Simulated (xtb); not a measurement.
xtb input (GFN2-xTB):

```bash
xtb mol.xyz --gfn 2 --sp --chrg -1 --uhf 0
```
mol.xyz:
```
4

C     -0.18304254     0.00476490     0.95552267
Cl     0.02009756     1.53307264    -0.21289176
Cl    -0.00577673    -1.53459387    -0.20255081
H      0.85480124    -0.00272854     1.32938764
```

Output:

```
-----------------------------------------------------------
     |                   =====================                   |
     |                           x T B                           |
     |                   =====================                   |
     |                         S. Grimme                         |
     |          Mulliken Center for Theoretical Chemistry        |
     |                    University of Bonn                     |
      -----------------------------------------------------------

   xtb is free software: you can redistribute it and/or modify it under
   the terms of the GNU Lesser General Public License as published by
   the Free Software Foundation, either version 3 of the License, or
   (at your option) any later version.

   xtb is distributed in the hope that it will be useful,
   but WITHOUT ANY WARRANTY; without even the implied warranty of
   MERCHANTABILITY or FITNESS FOR A PARTICULAR PURPOSE.  See the
   GNU Lesser General Public License for more details.

   Cite this work as:
   * C. Bannwarth, E. Caldeweyher, S. Ehlert, A. Hansen, P. Pracht,
     J. Seibert, S. Spicher, S. Grimme, WIREs Comput. Mol. Sci., 2020, 11,
     e01493. DOI: 10.1002/wcms.1493

   for GFN2-xTB:
   * C. Bannwarth, S. Ehlert and S. Grimme., J. Chem. Theory Comput., 2019,
     15, 1652-1671. DOI: 10.1021/acs.jctc.8b01176
   for GFN1-xTB:
   * S. Grimme, C. Bannwarth, P. Shushkov, J. Chem. Theory Comput., 2017,
     13, 1989-2009. DOI: 10.1021/acs.jctc.7b00118
   for GFN0-xTB:
   * P. Pracht, E. Caldeweyher, S. Ehlert, S. Grimme, ChemRxiv, 2019, preprint.
     DOI: 10.26434/chemrxiv.8326202.v1
   for GFN-FF:
   * S. Spicher and S. Grimme, Angew. Chem. Int. Ed., 2020, 59, 15665-15673.
     DOI: 10.1002/anie.202004239

   for ALPB and GBSA implicit solvation:
   * S. Ehlert, M. Stahn, S. Spicher, S. Grimme, J. Chem. Theory Comput.,
     2021, 17, 4250-4261. DOI: 10.1021/acs.jctc.1c00471

   for ddCOSMO and CPCM-X implicit solvation:
   * M. Stahn, S. Ehlert, S. Grimme, J. Phys. Chem. A,
     2023, XX, XXXX-XXXX. DOI: 10.1021/acs.jpca.3c04382

   for DFT-D4:
   * E. Caldeweyher, C. Bannwarth and S. Grimme, J. Chem. Phys., 2017,
     147, 034112. DOI: 10.1063/1.4993215
   * E. Caldeweyher, S. Ehlert, A. Hansen, H. Neugebauer, S. Spicher,
     C. Bannwarth and S. Grimme, J. Chem. Phys., 2019, 150, 154122.
     DOI: 10.1063/1.5090222
   * E. Caldeweyher, J.-M. Mewes, S. Ehlert and S. Grimme, Phys. Chem. Chem. Phys.
     2020, 22, 8499-8512. DOI: 10.1039/D0CP00502A

   for sTDA-xTB:
   * S. Grimme and C. Bannwarth, J. Chem. Phys., 2016, 145, 054103.
     DOI: 10.1063/1.4959605

   in the mass-spec context:
   * V. Asgeirsson, C. Bauer and S. Grimme, Chem. Sci., 2017, 8, 4879.
[...]
        23                          0.3777805              10.2799
      -------------------------------------------------------------
                  HL-Gap            0.1637802 Eh            4.4567 eV
             Fermi-level           -0.0869100 Eh           -2.3649 eV

 SCC (total)                   0 d,  0 h,  0 min,  0.013 sec
 SCC setup                      ...        0 min,  0.000 sec (  0.467%)
 Dispersion                     ...        0 min,  0.000 sec (  0.143%)
 classical contributions        ...        0 min,  0.000 sec (  0.067%)
 integral evaluation            ...        0 min,  0.005 sec ( 37.121%)
 iterations                     ...        0 min,  0.003 sec ( 21.392%)
 molecular gradient             ...        0 min,  0.005 sec ( 39.941%)
 printout                       ...        0 min,  0.000 sec (  0.726%)

         :::::::::::::::::::::::::::::::::::::::::::::::::::::
         ::                     SUMMARY                     ::
         :::::::::::::::::::::::::::::::::::::::::::::::::::::
         :: total energy             -11.913043577888 Eh    ::
         :: gradient norm              0.041827008330 Eh/a0 ::
         :: HOMO-LUMO gap              4.456687235852 eV    ::
         ::.................................................::
         :: SCC energy               -11.930344812193 Eh    ::
         :: -> isotropic ES            0.117220853475 Eh    ::
         :: -> anisotropic ES         -0.009725334573 Eh    ::
         :: -> anisotropic XC         -0.000057518994 Eh    ::
         :: -> dispersion             -0.002456659810 Eh    ::
         :: repulsion energy           0.017301234304 Eh    ::
         :: add. restraining           0.000000000000 Eh    ::
         :: total charge              -1.000000000000 e     ::
         :::::::::::::::::::::::::::::::::::::::::::::::::::::

           -------------------------------------------------
          |                Property Printout                |
           -------------------------------------------------

    * Orbital Energies and Occupations

         #    Occupation            Energy/Eh            Energy/eV
      -------------------------------------------------------------
         1        2.0000           -0.8631449             -23.4874
         2        2.0000           -0.8617728             -23.4500
         3        2.0000           -0.3763988             -10.2423
         4        2.0000           -0.2763932              -7.5210
         5        2.0000           -0.2759444              -7.5088
         6        2.0000           -0.2460542              -6.6955
         7        2.0000           -0.2303297              -6.2676
         8        2.0000           -0.2223826              -6.0513
         9        2.0000           -0.2221408              -6.0448
        10        2.0000           -0.1688001              -4.5933 (HOMO)
        11                         -0.0050199              -0.1366 (LUMO)
Note: The following floating-point exceptions are signalling: IEEE_UNDERFLOW_FLAG IEEE_DENORMAL
normal termination of xtb
        12                          0.0200918               0.5467
        13                          0.2297602               6.2521
        14                          0.2314229               6.2973
        15                          0.2317600               6.3065
        16                          0.2319729               6.3123
        17                          0.2333508               6.3498
        18                          0.2346986               6.3865
        19                          0.2348218               6.3898
        20                          0.2378207               6.4714
        21                          0.2822254               7.6797
       ...                                ...                  ...
        23                          0.3777805              10.2799
      -------------------------------------------------------------
                  HL-Gap            0.1637802 Eh            4.4567 eV
             Fermi-level           -0.0869100 Eh           -2.3649 eV

     #   Z          covCN         q      C6AA      α(0)
     1   6 C        2.641    -0.123    31.115     9.125
     2  17 Cl       0.901    -0.428   113.154    16.274
     3  17 Cl       0.901    -0.428   113.154    16.274
     4   1 H        0.923    -0.021     3.442     2.902

 Mol. C6AA /au·bohr⁶  :        823.852284
 Mol. C8AA /au·bohr⁸  :      30221.464955
 Mol. α(0) /au        :         44.574037

Wiberg/Mayer (AO) data.
largest (>0.10) Wiberg bond orders for each atom

 ---------------------------------------------------------------------------
     #   Z sym  total        # sym  WBO       # sym  WBO       # sym  WBO
 ---------------------------------------------------------------------------
     1   6 C    2.675 --     4 H    0.997     2 Cl   0.839     3 Cl   0.839
     2  17 Cl   0.864 --     1 C    0.839
     3  17 Cl   0.864 --     1 C    0.839
     4   1 H    1.000 --     1 C    0.997
 ---------------------------------------------------------------------------

Topologies differ in total number of bonds
Writing topology from bond orders to xtbtopo.mol

molecular dipole:
                 x           y           z       tot (Debye)
 q only:       -0.002       0.000       0.062
   full:        0.402      -0.004      -0.113       1.062
molecular quadrupole (traceless):
                xx          xy          yy          xz          yz          zz
 q only:        3.859      -0.090      -6.827      -0.003       0.033       2.967
  q+dip:        5.767      -0.116      -8.604       1.688       0.024       2.837
   full:        4.684      -0.100      -7.829       1.689       0.023       3.145

           -------------------------------------------------
          | TOTAL ENERGY              -11.913043577888 Eh   |
          | GRADIENT NORM               0.041827008330 Eh/α |
          | HOMO-LUMO GAP               4.456687235852 eV   |
           -------------------------------------------------

------------------------------------------------------------------------
------------------------------------------------------------------------
 total:
 SCF:
```
